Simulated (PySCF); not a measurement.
H$_{2}$S, triplet, at the geometry of the source list (a higher spin typed on purpose: for a closed-shell molecule this is an excited state); DF-BLYP/aug-cc-pVDZ (PySCF).

Here is a job for PySCF.
```python
from pyscf import gto, scf, dft
import numpy

mol = gto.Mole()
mol.atom = '''
    S    -0.03610000    0.61230000   -0.00000000
    H    -0.93710000   -0.36240000   -0.00000000
    H     0.97320000   -0.24990000    0.00000000
'''
mol.basis = 'aug-cc-pvdz'
mol.spin = 2
mol.verbose = 4
mol.build()
print('smallest overlap eigenvalue', numpy.linalg.eigvalsh(mol.intor('int1e_ovlp'))[0])

mf = dft.UKS(mol)
mf.xc = 'blyp'
mf = mf.density_fit(auxbasis='def2-universal-jkfit')
mf = scf.addons.remove_linear_dep_(mf, threshold=1e-5, lindep=1e-5)
mf.kernel()
mf.analyze()
```

### Question
Predict the main parts of the log of this PySCF run.

### Answer

```
PySCF version 2.14.0

[INPUT] verbose = 4
[INPUT] num. atoms = 3
[INPUT] num. electrons = 18
[INPUT] charge = 0
[INPUT] spin (= nelec alpha-beta = 2S) = 2
[INPUT] symmetry False subgroup None
[INPUT] Mole.unit = angstrom
[INPUT] Symbol           X                Y                Z      unit          X                Y                Z       unit  Magmom
[...]
nuclear repulsion = 13.0336731671505
number of shells = 18
number of NR pGTOs = 72
number of NR cGTOs = 45
basis = aug-cc-pvdz
ecp = {}
input.py:19: DeprecationWarning: remove_linear_dep_ is deprecated and will be removed in a future release. Linear dependency handling is now built into the SCF procedure by default. Linear dependency removal can be controlled using the following settings:
  pyscf.scf.hf.remove_overlap_zero_eigenvalue = True
  pyscf.scf.hf.overlap_zero_eigenvalue_threshold = 1e-6

  mf = scf.addons.remove_linear_dep_(mf, threshold=1e-5, lindep=1e-5)
smallest overlap eigenvalue 0.0008943102481288553

******** <class 'pyscf.df.df_jk.DFUKS'> ********
method = DFUKS
initial guess = minao
damping factor = 0
level_shift factor = 0
DIIS = <class 'pyscf.scf.diis.CDIIS'>
diis_start_cycle = 1
diis_space = 8
diis_damp = 0
SCF conv_tol = 1e-09
SCF conv_tol_grad = None
SCF max_cycles = 50
direct_scf = False
number electrons alpha = 10  beta = 8
XC library pyscf.dft.libxc version 7.1.2
    S. Lehtola, C. Steigemann, M. J. T. Oliveira, and M. A. L. Marques,  SoftwareX 7, 1–5 (2018)
XC functionals = blyp
    A. D. Becke,  Phys. Rev. A 38, 3098 (1988)
    C. Lee, W. Yang, and R. G. Parr,  Phys. Rev. B 37, 785 (1988)
    B. Miehlich, A. Savin, H. Stoll, and H. Preuss,  Chem. Phys. Lett. 157, 200 (1989)
radial grids:
    Treutler-Ahlrichs [JCP 102, 346 (1995); DOI:10.1063/1.469408] (M4) radial grids

becke partition: Becke, JCP 88, 2547 (1988); DOI:10.1063/1.454033
pruning grids: <function nwchem_prune>
grids dens level: 3
symmetrized grids: False
atomic radii adjust function: <function treutler_atomic_radii_adjust>
small_rho_cutoff = 0
Set gradient conv threshold to 3.16228e-05
tot grids = 38496
init E= -399.347461561493

cycle= 1 E= -399.169178930689  delta_E= 0.178  |g|= 0.0985  |ddm|= 2.47

cycle= 2 E= -399.151293299334  delta_E= 0.0179  |g|= 0.173  |ddm|=  3.9

cycle= 3 E= -399.177239366449  delta_E= -0.0259  |g|= 0.0368  |ddm|= 3.71

cycle= 4 E= -399.178188448961  delta_E= -0.000949  |g|= 0.0138  |ddm|= 0.0965

cycle= 5 E= -399.177806079791  delta_E= 0.000382  |g|= 0.021  |ddm|= 0.716

[...]
converged SCF energy = -399.178391917795  <S^2> = 2.002046  2S+1 = 3.0013637
Total Energy =                        -399.178391917794784
[...]
**** MO energy ****
                             alpha | beta                alpha | beta
[...]
To work with the spin densities directly, `use mulliken_meta_spin()` only printing them here.

 ** Mulliken spin pop alpha/beta on meta-lowdin orthogonal AOs **
 ** Mulliken Spin Density (per AO)  **
spin_pop of  0 S 1s        0.00000
spin_pop of  0 S 2s        0.00002
spin_pop of  0 S 3s        0.07473
spin_pop of  0 S 4s        0.02205
spin_pop of  0 S 5s        0.06443
spin_pop of  0 S 2px      -0.00000
spin_pop of  0 S 2py       0.00001
spin_pop of  0 S 2pz       0.00014
spin_pop of  0 S 3px       0.00128
spin_pop of  0 S 3py       0.10902
spin_pop of  0 S 3pz       0.99508
spin_pop of  0 S 4px      -0.00005
spin_pop of  0 S 4py       0.00052
spin_pop of  0 S 4pz       0.00237
spin_pop of  0 S 5px       0.00003
spin_pop of  0 S 5py       0.00344
spin_pop of  0 S 5pz       0.00001
spin_pop of  0 S 3dxy      0.00036
spin_pop of  0 S 3dyz      0.00151
spin_pop of  0 S 3dz^2     0.00383
spin_pop of  0 S 3dxz      0.00001
spin_pop of  0 S 3dx2-y2    0.00117
spin_pop of  0 S 4dxy     -0.00008
spin_pop of  0 S 4dyz      0.00012
spin_pop of  0 S 4dz^2     0.00189
spin_pop of  0 S 4dxz      0.00000
spin_pop of  0 S 4dx2-y2    0.00017
spin_pop of  1 H 1s        0.18019
spin_pop of  1 H 2s        0.14272
spin_pop of  1 H 3s        0.01984
spin_pop of  1 H 2px       0.00349
spin_pop of  1 H 2py       0.00158
spin_pop of  1 H 2pz       0.00015
spin_pop of  1 H 3px       0.00539
spin_pop of  1 H 3py       0.00389
spin_pop of  1 H 3pz       0.00024
spin_pop of  2 H 1s        0.18258
spin_pop of  2 H 2s        0.14321
spin_pop of  2 H 3s        0.01980
spin_pop of  2 H 2px       0.00403
spin_pop of  2 H 2py       0.00107
spin_pop of  2 H 2pz       0.00015
spin_pop of  2 H 3px       0.00650
spin_pop of  2 H 3py       0.00291
spin_pop of  2 H 3pz       0.00024
 ** Mulliken Spin Density (per atom)  **
spin density of  0 S =      1.28204
spin density of  1 H =      0.35749
spin density of  2 H =      0.36047
 ** Mulliken pop alpha/beta on meta-lowdin orthogonal AOs **
 ** Mulliken pop       alpha | beta **
In total            10.00000 | 8.00000
 ** Mulliken atomic charges   ( Nelec_alpha | Nelec_beta ) **
charge of  0S =      0.33709  (     8.47247      7.19044 )
charge of  1H =     -0.16728  (     0.76239      0.40489 )
charge of  2H =     -0.16981  (     0.76514      0.40467 )
Dipole moment(X, Y, Z, Debye): -0.07779,  1.21382,  0.00000
```
